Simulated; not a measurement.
# BH₂− (triplet): the correlation ladder at distance B1–H2 = 3.342 Å, 6-31++G**

Aim: climb from Hartree-Fock through coupled cluster and multireference methods for BH₂− (triplet) at one geometry and basis, and see what each rung misses.

Method: 6-31++G**, core rule «outside noble gas», up to 1 orbitals frozen; program: unnamed code, Gaussian basis.

Plan: UHF; CCSD(T) on ROHF; CCSD(T) on UHF; BCCD(T) on ROHF; CISD; CCSDT(Q) on ROHF; CCSDT(Q) on UHF; CASSCF and MRCISD+Q, 4 electrons in 4 orbitals; CASSCF and NEVPT2, 4 electrons in 4 orbitals; Full CI.

16 further runs of the same task are left out: 3 for a known fault of the program, 13 that didn't finish.

## 1. The system

The geometry derives from a PBE0/def2-TZVPD stationary point (not a proven minimum). One bond is set to the value named and the two fragments are kept rigid.

3 atoms, charge -1, spin multiplicity 3.

Atoms are counted from 1 here; the program's logs count them from 0.

Bond lengths: B1–H3 1.209 Å.

In the tables R marks a restricted open-shell determinant and U an unrestricted one; 'pair' is the active space of 4 electrons in 4 orbitals; energies count from the table's Hartree-Fock row.

## 2. UHF

The input, in.yaml:

```yaml
crystal:
  periodic: [false, false, false]
  atoms:
    - {symbol: B, position_ang: [0.000000, -0.154124, 0.151239]}
    - {symbol: H, position_ang: [0.000000, 1.286150, -2.864482]}
    - {symbol: H, position_ang: [0.000000, 0.366960, 1.242312]}
basis:
  gaussian: {orbitals: "6-31++G**"}
total_charge: -1
magnetization: {spin_polarized: true, initial_magnetization: 2}
hamiltonian: {xc: hf}
output: {orbitals: {seedname: orbitals}}
```

On the command line:

```sh
> dft run in.yaml --threads 1 --pin off --events-out ev --progress --plain --max-ram 2393MiB
```

Log:

```text
Functional definition: HF
  name "HF"
  cite "Fock, Z. Phys. 61, 126 (1930) doi:10.1007/BF01340294"
  parent pbe
  exchange = exact_x
  correlation = 0
349 factors; their error is unknown
mean field evaluation 1: about -693.2012 eV, gradient 1.3e1 eV
mean field evaluation 2: about -696.0718 eV, gradient 5.9e0 eV
mean field evaluation 4: about -696.7855 eV, gradient 1.2e0 eV
mean field evaluation 8: about -696.8532 eV, gradient 1.6e-1 eV
mean field evaluation 16: about -696.8728 eV, gradient 4.1e-2 eV
mean field evaluation 32: about -696.7938 eV, gradient 2.2e-1 eV
mean field evaluation 64: about -696.8008 eV, gradient 6.8e-2 eV
mean field evaluation 96: about -696.5898 eV, gradient 1.9e0 eV
mean field evaluation 128: about -695.5466 eV, gradient 5.1e-1 eV
mean field evaluation 160: about -696.6967 eV, gradient 1.3e-1 eV
mean field evaluation 192: about -695.3798 eV, gradient 2.4e0 eV
mean field evaluation 224: about -696.7264 eV, gradient 8.6e-1 eV
mean field evaluation 256: about -696.5461 eV, gradient 1.0e0 eV
mean field evaluation 288: about -696.8020 eV, gradient 3.7e-1 eV
mean field evaluation 320: about -696.8667 eV, gradient 6.2e-2 eV
mean field evaluation 352: about -696.1358 eV, gradient 2.6e0 eV
mean field evaluation 384: about -696.8729 eV, gradient 3.2e-4 eV
mean field evaluation 416: about -685.7615 eV, gradient 1.3e1 eV
mean field evaluation 448: about -692.3659 eV, gradient 1.0e1 eV
mean field -696.93542631 eV, -25.6119045170 hartree, gradient 2.1e-6 eV, S^2 2.857518; 12 other end points of the search recorded, 0 dependent functions left out
reference -696.93542631 eV, -25.6119045170 hartree; 5, 3 occupied and 26, 28 virtual orbitals, 349 factors
Total energy: -696.93542631 eV, -25.6119045170 hartree
```

It took 0.42 s on 1 thread of Arm Neoverse V2, shared host.

From the report: ⟨S²⟩ of the determinant 2.858 (pure triplet: 2.00). The determinant is far from a pure spin state, so its energy mixes those of several spin states (harmless only where they are near-degenerate, as at dissociation).

## 3. CCSD(T) on ROHF

Changes to in.yaml since step 2:

```diff
@@ -9,4 +9,3 @@
 total_charge: -1
-magnetization: {spin_polarized: true, initial_magnetization: 2}
-hamiltonian: {xc: hf}
-output: {orbitals: {seedname: orbitals}}
+magnetization: {spin_polarized: false, initial_magnetization: 2}
+correlation: {method: ccsd_t, electrons: outside_noble_gas}
```

Launched as before.

Log, shortened:

```text
Functional definition: HF
  name "HF"
  cite "Fock, Z. Phys. 61, 126 (1930) doi:10.1007/BF01340294"
  parent pbe
[...]
278 factors; integrals over basis functions are off by at most 1.2e-3 eV
[...]
mean field -696.76486556 eV, -25.6056365253 hartree, gradient 3.0e-6 eV, S^2 2.000000; 21 other end points of the search recorded, 0 dependent functions left out
[...]
determinant -696.76486556 eV, -25.6056365253 hartree, with singles and doubles -699.21635989 eV, -25.6957272801 hartree
determinant -696.71202000 eV, -25.6036944867 hartree, with singles and doubles -699.32611536 eV, -25.6997607191 hartree
determinant -696.62588390 eV, -25.6005290434 hartree, with singles and doubles -699.22786100 eV, -25.6961499381 hartree
determinant -696.44836015 eV, -25.5940051658 hartree, with singles and doubles -698.93604134 eV, -25.6854257636 hartree
[...]
determinant -696.07524449 eV, -25.5802934183 hartree, with singles and doubles -699.22148091 eV, -25.6959154740 hartree
determinant -696.71202000 eV, -25.6036944867 hartree, with singles and doubles -699.32611512 eV, -25.6997607103 hartree
determinant -696.71202000 eV, -25.6036944867 hartree, with singles and doubles -699.35355801 eV, -25.7007692178 hartree
unrestricted determinant -696.93546785 eV, -25.6119060436 hartree, S^2 2.8575
1 core orbitals not correlated: weight in the atoms' cores, before any rotation towards them, 1.000 or more for the frozen orbitals, at most 0.000 for the correlated occupied ones
reference -696.22818838 eV, -25.5859140025 hartree; 4, 2 occupied and 26, 28 virtual orbitals, 278 factors
second order -2.17673729 eV of doubles, -0.22828845 eV of singles
cycle   1  -2.68302988 eV  change   -5.2e-1 eV  update   8.3e-2
[...]
cycle  22  -3.14025731 eV  change   -6.6e-7 eV  update   3.9e-6
perturbative correction -0.12123748 eV, -0.0044553951 hartree
WARN: these amplitudes may be one of several solutions (largest doubles amplitude 0.11, level shift 2.43 eV)
Total energy: -699.48968317 eV, -25.7057717252 hartree
```

Wall time 3.7 s (1 thread of Arm Neoverse V2, shared host).

From the report: correlation -3.2615 eV; T1 0.075; largest double amplitude 0.11. The report flags that the cluster equations may have other roots.

## 4. CCSD(T) on UHF

Changes to in.yaml since step 3:

```diff
@@ -9,3 +9,3 @@
 total_charge: -1
-magnetization: {spin_polarized: false, initial_magnetization: 2}
+magnetization: {spin_polarized: true, initial_magnetization: 2}
 correlation: {method: ccsd_t, electrons: outside_noble_gas}
```

Same command.

Log, shortened:

```text
Functional definition: HF
  name "HF"
  cite "Fock, Z. Phys. 61, 126 (1930) doi:10.1007/BF01340294"
  parent pbe
[...]
278 factors; integrals over basis functions are off by at most 1.2e-3 eV
[...]
mean field -696.93546785 eV, -25.6119060436 hartree, gradient 5.1e-6 eV, S^2 2.857539; 43 other end points of the search recorded, 0 dependent functions left out
determinant -696.93546785 eV, -25.6119060436 hartree, with singles and doubles -699.01239915 eV, -25.6882318613 hartree
determinant -696.87285665 eV, -25.6096051246 hartree, with singles and doubles -699.36027731 eV, -25.7010161478 hartree
determinant -696.87282140 eV, -25.6096038292 hartree, with singles and doubles -699.33811935 eV, -25.7002018575 hartree
determinant -696.86046338 eV, -25.6091496804 hartree, with singles and doubles -699.36871442 eV, -25.7013262057 hartree
[...]
determinant -696.80054314 eV, -25.6069476521 hartree, with singles and doubles -699.22860690 eV, -25.6961773495 hartree
determinant -696.75919967 eV, -25.6054283076 hartree, with singles and doubles -699.35745391 eV, -25.7009123896 hartree
determinant -696.72130517 eV, -25.6040357104 hartree, with singles and doubles -699.23029155 eV, -25.6962392590 hartree
determinant -696.69734191 eV, -25.6031550767 hartree, with singles and doubles -699.24146646 eV, -25.6966499296 hartree
[...]
1 core orbitals not correlated: weight in the atoms' cores, before any rotation towards them, 1.000 or more for the frozen orbitals, at most 0.000 for the correlated occupied ones
reference -696.86046339 eV, -25.6091496804 hartree; 4, 2 occupied and 26, 28 virtual orbitals, 278 factors
second order -1.79895126 eV of doubles, -0.00000000 eV of singles
cycle   1  -2.52962719 eV  change    3.2e-6 eV  update   1.1e-5
[...]
cycle   4  -2.52962154 eV  change    2.0e-6 eV  update   2.0e-6
perturbative correction -0.09716192 eV, -0.0035706346 hartree
Total energy: -699.48724685 eV, -25.7056821921 hartree
```

It took 4.5 s on 1 thread of Arm Neoverse V2, shared host.

From the report: ⟨S²⟩ of the determinant 2.288 (pure triplet: 2.00); correlation -2.6268 eV; T1 0.067; largest double amplitude 0.10.

## 5. BCCD(T) on ROHF

Changes to in.yaml since step 4:

```diff
@@ -9,3 +9,3 @@
 total_charge: -1
-magnetization: {spin_polarized: true, initial_magnetization: 2}
-correlation: {method: ccsd_t, electrons: outside_noble_gas}
+magnetization: {spin_polarized: false, initial_magnetization: 2}
+correlation: {method: bccd_t, electrons: outside_noble_gas}
```

Launched as before.

Log, shortened:

```text
Functional definition: HF
  name "HF"
  cite "Fock, Z. Phys. 61, 126 (1930) doi:10.1007/BF01340294"
  parent pbe
[...]
278 factors; integrals over basis functions are off by at most 1.2e-3 eV
[...]
mean field -696.76486556 eV, -25.6056365253 hartree, gradient 3.0e-6 eV, S^2 2.000000; 21 other end points of the search recorded, 0 dependent functions left out
[...]
determinant -696.76486556 eV, -25.6056365253 hartree, with singles and doubles -699.21635989 eV, -25.6957272801 hartree
determinant -696.71202000 eV, -25.6036944867 hartree, with singles and doubles -699.32611536 eV, -25.6997607191 hartree
determinant -696.62588390 eV, -25.6005290434 hartree, with singles and doubles -699.22786100 eV, -25.6961499381 hartree
determinant -696.44836015 eV, -25.5940051658 hartree, with singles and doubles -698.93604134 eV, -25.6854257636 hartree
[...]
determinant -696.07524449 eV, -25.5802934183 hartree, with singles and doubles -699.22148091 eV, -25.6959154740 hartree
determinant -696.71202000 eV, -25.6036944867 hartree, with singles and doubles -699.32611512 eV, -25.6997607103 hartree
determinant -696.71202000 eV, -25.6036944867 hartree, with singles and doubles -699.35355801 eV, -25.7007692178 hartree
unrestricted determinant -696.93546785 eV, -25.6119060436 hartree, S^2 2.8575
1 core orbitals not correlated: weight in the atoms' cores, before any rotation towards them, 1.000 or more for the frozen orbitals, at most 0.000 for the correlated occupied ones
reference -696.22818838 eV, -25.5859140025 hartree; 4, 2 occupied and 26, 28 virtual orbitals, 278 factors
second order -2.17673729 eV of doubles, -0.22828845 eV of singles
cycle   1  -3.16096282 eV  change   -2.1e-2 eV  update   2.6e-2
[...]
cycle  26  -3.14212752 eV  change    5.1e-7 eV  update   1.6e-6
perturbative correction -0.11095940 eV, -0.0040776826 hartree
WARN: these amplitudes may be one of several solutions (largest doubles amplitude 0.10, level shift 2.43 eV)
Total energy: -699.48127529 eV, -25.7054627416 hartree
```

Wall time 4.2 s (1 thread of Arm Neoverse V2, shared host).

From the report: correlation -3.2531 eV; largest double amplitude 0.10. The report flags that the cluster equations may have other roots.

## 6. CISD

Changes to in.yaml since step 5:

```diff
@@ -10,2 +10,2 @@
 magnetization: {spin_polarized: false, initial_magnetization: 2}
-correlation: {method: bccd_t, electrons: outside_noble_gas}
+correlation: {active_space: {ras: {orbitals: [2, 2, 26], electrons: 6, max_holes: 2, max_particles: 2}, fixed_orbitals: true}}
```

Launched as before.

Log, shortened:

```text
Functional definition: HF
  name "HF"
  cite "Fock, Z. Phys. 61, 126 (1930) doi:10.1007/BF01340294"
  parent pbe
[...]
278 factors; integrals over basis functions are off by at most 1.2e-3 eV
[...]
mean field -696.76486556 eV, -25.6056365253 hartree, gradient 3.0e-6 eV, S^2 2.000000; 15 other end points of the search recorded, 0 dependent functions left out
reference -696.76486556 eV, -25.6056365253 hartree; 5, 3 occupied and 26, 28 virtual orbitals, 278 factors
state -699.10950805 eV, -25.6918005473 hartree
Total energy: -699.10950805 eV, -25.6918005473 hartree
```

Run time: 0.72 s. Hardware: 1 thread of Arm Neoverse V2, shared host.

From the report: 14,070 determinants.

## 7. CCSDT(Q) on ROHF

Changes to in.yaml since step 6:

```diff
@@ -10,2 +10,2 @@
 magnetization: {spin_polarized: false, initial_magnetization: 2}
-correlation: {active_space: {ras: {orbitals: [2, 2, 26], electrons: 6, max_holes: 2, max_particles: 2}, fixed_orbitals: true}}
+correlation: {method: ccsdt_q, electrons: outside_noble_gas}
```

The command is unchanged.

Log, shortened:

```text
Functional definition: HF
  name "HF"
  cite "Fock, Z. Phys. 61, 126 (1930) doi:10.1007/BF01340294"
  parent pbe
[...]
484 factors; integrals over basis functions are off by at most 2.5e-7 eV
[...]
mean field -696.76495026 eV, -25.6056396379 hartree, gradient 3.0e-6 eV, S^2 2.000000; 21 other end points of the search recorded, 0 dependent functions left out
[...]
determinant -696.76495026 eV, -25.6056396379 hartree, with singles and doubles -699.21643641 eV, -25.6957300921 hartree
determinant -696.71221202 eV, -25.6037015433 hartree, with singles and doubles -699.32628211 eV, -25.6997668472 hartree
determinant -696.62595293 eV, -25.6005315803 hartree, with singles and doubles -699.22791728 eV, -25.6961520064 hartree
determinant -696.44838577 eV, -25.5940061075 hartree, with singles and doubles -698.93601014 eV, -25.6854246170 hartree
[...]
determinant -696.07528431 eV, -25.5802948816 hartree, with singles and doubles -699.22153194 eV, -25.6959173494 hartree
determinant -696.71221202 eV, -25.6037015433 hartree, with singles and doubles -699.32628222 eV, -25.6997668514 hartree
determinant -696.71221202 eV, -25.6037015433 hartree, with singles and doubles -699.35371547 eV, -25.7007750046 hartree
[...]
unrestricted determinant -696.93547934 eV, -25.6119064660 hartree, S^2 2.8575
1 core orbitals not correlated: weight in the atoms' cores, before any rotation towards them, 1.000 or more for the frozen orbitals, at most 0.000 for the correlated occupied ones
reference -696.22832958 eV, -25.5859191915 hartree; 4, 2 occupied and 26, 28 virtual orbitals, 484 factors
second order -2.17675709 eV of doubles, -0.22828223 eV of singles
cycle   1  -2.68301669 eV  change   -5.2e-1 eV  update   8.6e-2
[...]
cycle  34  -3.30539845 eV  change   -2.0e-7 eV  update   2.8e-7
perturbative correction -0.00760136 eV, -0.0002793450 hartree
WARN: these amplitudes may be one of several solutions (largest doubles amplitude 0.13, level shift 2.43 eV)
Total energy: -699.54132939 eV, -25.7076696888 hartree
```

It took 16 s on 1 thread of Arm Neoverse V2, shared host.

From the report: correlation -3.3130 eV; T1 0.078; largest double amplitude 0.13. The report flags that the cluster equations may have other roots.

## 8. CCSDT(Q) on UHF

Changes to in.yaml since step 7:

```diff
@@ -9,3 +9,3 @@
 total_charge: -1
-magnetization: {spin_polarized: false, initial_magnetization: 2}
+magnetization: {spin_polarized: true, initial_magnetization: 2}
 correlation: {method: ccsdt_q, electrons: outside_noble_gas}
```

The command is unchanged.

Log, shortened:

```text
Functional definition: HF
  name "HF"
  cite "Fock, Z. Phys. 61, 126 (1930) doi:10.1007/BF01340294"
  parent pbe
[...]
484 factors; integrals over basis functions are off by at most 2.5e-7 eV
[...]
mean field -696.93547934 eV, -25.6119064660 hartree, gradient 1.7e-6 eV, S^2 2.857518; 40 other end points of the search recorded, 0 dependent functions left out
determinant -696.93547934 eV, -25.6119064660 hartree, with singles and doubles -699.01242926 eV, -25.6882329677 hartree
determinant -696.87300800 eV, -25.6096106864 hartree, with singles and doubles -699.33826579 eV, -25.7002072394 hartree
determinant -696.87297797 eV, -25.6096095830 hartree, with singles and doubles -699.36042981 eV, -25.7010217518 hartree
determinant -696.86061437 eV, -25.6091552290 hartree, with singles and doubles -699.36886718 eV, -25.7013318198 hartree
[...]
determinant -696.76815290 eV, -25.6057573328 hartree, with singles and doubles -699.34169849 eV, -25.7003333888 hartree
determinant -696.75937889 eV, -25.6054348936 hartree, with singles and doubles -699.35760669 eV, -25.7009180042 hartree
determinant -696.72139089 eV, -25.6040388604 hartree, with singles and doubles -699.23034435 eV, -25.6962411995 hartree
determinant -696.69739921 eV, -25.6031571825 hartree, with singles and doubles -699.24151829 eV, -25.6966518342 hartree
1 core orbitals not correlated: weight in the atoms' cores, before any rotation towards them, 1.000 or more for the frozen orbitals, at most 0.000 for the correlated occupied ones
reference -696.86061436 eV, -25.6091552288 hartree; 4, 2 occupied and 26, 28 virtual orbitals, 484 factors
second order -1.79889420 eV of doubles, -0.00000000 eV of singles
cycle   1  -2.15337454 eV  change   -3.5e-1 eV  update   7.8e-2
[...]
cycle  39  -2.67470719 eV  change   -2.5e-7 eV  update   2.0e-7
perturbative correction -0.00704100 eV, -0.0002587520 hartree
Total energy: -699.54236255 eV, -25.7077076570 hartree
```

Run time: 12 s. Hardware: 1 thread of Arm Neoverse V2, shared host.

From the report: ⟨S²⟩ of the determinant 2.288 (pure triplet: 2.00); correlation -2.6817 eV; T1 0.074; largest double amplitude 0.13.

(Part 1 of 2 ends here.)
